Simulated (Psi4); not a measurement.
# UHSE06/cc-pVTZ run of NO2 (nitrogen dioxide)

What is the vertical doublet–quartet gap of NO2 (nitrogen dioxide) at UHSE06/cc-pVTZ? 

Program for the calculation: Psi4 1.11.

4 further runs of the same task are left out: 4 that didn't finish.

**What was measured.**

From NIST CCCBDB, for the gas: dipole moment 0.32 D.

The results are compared with them further down.

### Step 1. The structure to begin with

NO2: 3 atoms, total charge 0, spin state doublet. SMILES: `[O]N=O`. The coordinates come from a PBE0-D4/def2-TZVP relaxation.

Bond lengths: O1–N2 1.183 Å, N2–O3 1.183 Å. Angles: O1–N2–O3 134.8°.

### Step 2. Energy and gradient at UHSE06/cc-pVTZ

input.dat

```
memory 2.2 GB

molecule {
  0 2
  O      0.209760    -1.082190     0.000620
  N     -0.265470    -0.009110    -0.145890
  O      0.055690     1.091300     0.145270
  symmetry c1
  no_reorient
  no_com
}

set {
  basis                cc-pVTZ
  reference            uks
  puream               true
  e_convergence        1e-09
  d_convergence        1e-08
  scf_type             pk
  dft_radial_points    99
  dft_spherical_points 590
  maxiter              100
}

energy_value, wavefunction = gradient('hse06', return_wfn=True)
oeprop(wavefunction, 'DIPOLE', 'QUADRUPOLE', 'LOWDIN_CHARGES')
```

The run is started by

```sh
$ psi4 -n 1 input.dat output.dat
```

output.dat:

```text
[...]
  Running in c1 symmetry.
[...]
  Nuclear repulsion =   65.620562169471697
[...]
  Multiplicity = 2
[...]
  Nalpha       = 12
  Nbeta        = 11
[...]
    Number of basis functions: 90
[...]
   @UKS iter   1:  -204.89104890136133   -1.21483e-01   5.33484e-03 DIIS/ADIIS
[...]
   @UKS iter  12:  -204.96171417173792    2.24532e-12   2.37344e-09 DIIS
[...]
   @S^2 Observed:                7.539912446E-01
[...]
    Orbital Energies [Eh]
    ---------------------
    Alpha Occupied:
       1A    -19.304388     2A    -19.304377     3A    -14.616267
       4A     -1.313010     5A     -1.161626     6A     -0.684797
       7A     -0.590895     8A     -0.580496     9A     -0.579180
      10A     -0.386943    11A     -0.380235    12A     -0.283309
    Alpha Virtual:
      13A     -0.090312    14A      0.197950    15A      0.290228
      16A      0.384620    17A      0.394410    18A      0.398513
      19A      0.479309    20A      0.536646    21A      0.578138
      22A      0.586574    23A      0.611526    24A      0.648789
      25A      0.650971    26A      0.902433    27A      0.903133
[...]
  @UKS Final Energy:  -204.96171417173792
   => Energetics <=
    Nuclear Repulsion Energy =             65.6205621694716967
    One-Electron Energy =                -410.0799944950459803
    Two-Electron Energy =                 157.8941353899724902
    DFT Exchange-Correlation Energy =     -18.3964172361360951
    Empirical Dispersion Energy =           0.0000000000000000
    VV10 Nonlocal Energy =                  0.0000000000000000
    Total Energy =                       -204.9617141717379241
[...]
  -Total Gradient:
     Atom            X                  Y                   Z
    ------   -----------------  -----------------  -----------------
       1       -0.000733915549     0.001800297897    -0.000211199247
       2        0.001214320034     0.000036514584     0.000666807874
       3       -0.000474220146    -0.001836600266    -0.000452209918
[...]
 Multipole Moments:
 ------------------------------------------------------------------------------------
     Multipole            Electronic (a.u.)      Nuclear  (a.u.)        Total (a.u.)
 ------------------------------------------------------------------------------------
 L = 1.  Multiply by 2.5417464519 to convert [e a0] to [Debye]
 Dipole X            :         -0.6188287            0.5013632           -0.1174654
 Dipole Y            :         -0.0212551            0.0172154           -0.0040397
 Dipole Z            :         -0.3402482            0.2756921           -0.0645561
 Magnitude           :                                                    0.1340967
 L = 2.  Multiply by 1.3450342976 to convert [e a0^2] to [Debye ang]
 Quadrupole XX       :        -14.4042516            3.1072739          -11.2969776
 Quadrupole XY       :          4.8390712           -4.6883667            0.1507045
[...]
```

Wall time 43 s (1 thread of Intel Xeon Platinum 8259CL at 2.50GHz (Skylake/Cascade Lake), shared host); peak memory 0.8 GiB.

### Step 3. The quartet, same level

input.in

```
memory 2200 mb

molecule {
  0 4
  O
  N 1 r2
  O 2 r3 1 a3

  r2 = 1.182713
  r3 = 1.182717
  a3 = 134.7938
  units angstrom
  symmetry c1
}

set {
  basis                cc-pVTZ
  reference            uks
  puream               true
  e_convergence        1e-09
  d_convergence        1e-08
  scf_type             pk
  dft_radial_points    99
  dft_spherical_points 590
  maxiter              100
}

energy_value, wavefunction = gradient('hse06', return_wfn=True)
oeprop(wavefunction, 'WIBERG_LOWDIN_INDICES', 'MAYER_INDICES', 'LOWDIN_CHARGES', title='HSE06')
print_variables()
```

The run is started by

```sh
$ psi4 -n 1 input.in input.out
```

input.out:

```text
[...]
  Running in c1 symmetry.
[...]
  Nuclear repulsion =   65.620561215286727
[...]
  Multiplicity = 4
[...]
  Nalpha       = 13
  Nbeta        = 10
[...]
    Number of basis functions: 90
[...]
   @UKS iter   1:  -204.76292439624459    6.64156e-03   3.50225e-03 ADIIS/DIIS
[...]
   @UKS iter  12:  -204.79926274733910   -1.18803e-11   4.55827e-09 DIIS
[...]
   @S^2 Observed:                3.761160950E+00
[...]
    Orbital Energies [Eh]
    ---------------------
    Alpha Occupied:
       1A    -19.331369     2A    -19.331366     3A    -14.517269
       4A     -1.321993     5A     -1.182226     6A     -0.702353
       7A     -0.611972     8A     -0.594662     9A     -0.594095
      10A     -0.453954    11A     -0.426270    12A     -0.294060
      13A     -0.174292
    Alpha Virtual:
      14A      0.186022    15A      0.284937    16A      0.383212
      17A      0.405453    18A      0.406539    19A      0.485311
      20A      0.520327    21A      0.576526    22A      0.576732
      23A      0.603202    24A      0.629955    25A      0.637841
[...]
  @UKS Final Energy:  -204.79926274733910
   => Energetics <=
    Nuclear Repulsion Energy =             65.6205612152867275
    One-Electron Energy =                -410.0472711394198768
    Two-Electron Energy =                 158.0860981730688479
    DFT Exchange-Correlation Energy =     -18.4586509962748053
    Empirical Dispersion Energy =           0.0000000000000000
    VV10 Nonlocal Energy =                  0.0000000000000000
    Total Energy =                       -204.7992627473390996
[...]
 Multipole Moments:
 ------------------------------------------------------------------------------------
     Multipole            Electronic (a.u.)      Nuclear  (a.u.)        Total (a.u.)
 ------------------------------------------------------------------------------------
 L = 1.  Multiply by 2.5417464519 to convert [e a0] to [Debye]
 Dipole X            :         -0.0269889            0.0020756           -0.0249132
 Dipole Y            :         -0.0112395            0.0008641           -0.0103754
 Dipole Z            :          0.0000000            0.0000000            0.0000000
 Magnitude           :                                                    0.0269874
[...]
  -Total Gradient:
     Atom            X                  Y                   Z
    ------   -----------------  -----------------  -----------------
       1       -0.036172123888    -0.144807152359     0.000000000001
       2        0.164426408379     0.068459135783     0.000000000001
       3       -0.128243915328     0.076352334330     0.000000000000
[...]
```

Wall time 43 s (1 thread of Intel Xeon Platinum 8259CL at 2.50GHz (Skylake/Cascade Lake), shared host); peak memory 0.81 GiB.

### Step 4. Outcome

Level: UHSE06/cc-pVTZ.

```
                                        quantity          value
                           doublet: total energy  -204.96171 Eh
                          doublet: dipole moment         0.34 D
     doublet: HOMO energy (highest over α and β)       -7.71 eV
      doublet: LUMO energy (lowest over α and β)       -3.88 eV
                                   doublet: ⟨S²⟩          0.754
               doublet: largest force on an atom     0.101 eV/Å
                           quartet: total energy  -204.79926 Eh
                          quartet: dipole moment         0.07 D
     quartet: HOMO energy (highest over α and β)       -4.74 eV
                                   quartet: ⟨S²⟩          3.761
               quartet: largest force on an atom     9.159 eV/Å
vertical energy of the quartet above the doublet       4.421 eV
```

**Reading.** At this shape the quartet lies 4.42 eV (102 kcal/mol) above the doublet. Experiment gives 0.32 D for the dipole moment (NIST CCCBDB), so the computed value is 0.02 D (7 %) too high.
